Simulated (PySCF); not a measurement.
For rock-salt KCl, Hartree–Fock (PySCF, GTH pseudopotentials, Gaussian basis) gives:

```
Property                  Result
------------------  ------------
lattice constant a       6.511 Å
bulk modulus            15.3 GPa
cohesive energy     2.64 eV/atom
```

Problem. What does MP2 (PySCF, GTH pseudopotentials, Gaussian basis) give for the same quantities?

Solution. 
- lattice constant a: 6.171 Å (shrinks by 5.2 %)
- bulk modulus: 21.4 GPa (grows by 40 %)
- cohesive energy: 3.51 eV/atom (rises by 0.87 eV/atom)

For comparison: lattice constant a 6.248 Å (measured, low temperature, not corrected to a static lattice; as tabulated in Doll and Stoll (1997), arXiv:cond-mat/9707218); bulk modulus 19.7 GPa (measured, 4 K, no zero-point or thermal correction; as tabulated in Doll and Stoll (1997), arXiv:cond-mat/9707218); cohesive energy 3.37 ± 0.007 eV/atom (measured, zero-point energy (Debye estimate) added; relative to neutral atoms; as tabulated in Doll and Stoll (1997), arXiv:cond-mat/9707218).

Changes are worked out from the printed values.

Unless a cell is named, each level is at its own relaxed cell (Hartree–Fock 34.50, MP2 29.38 Å³/atom).
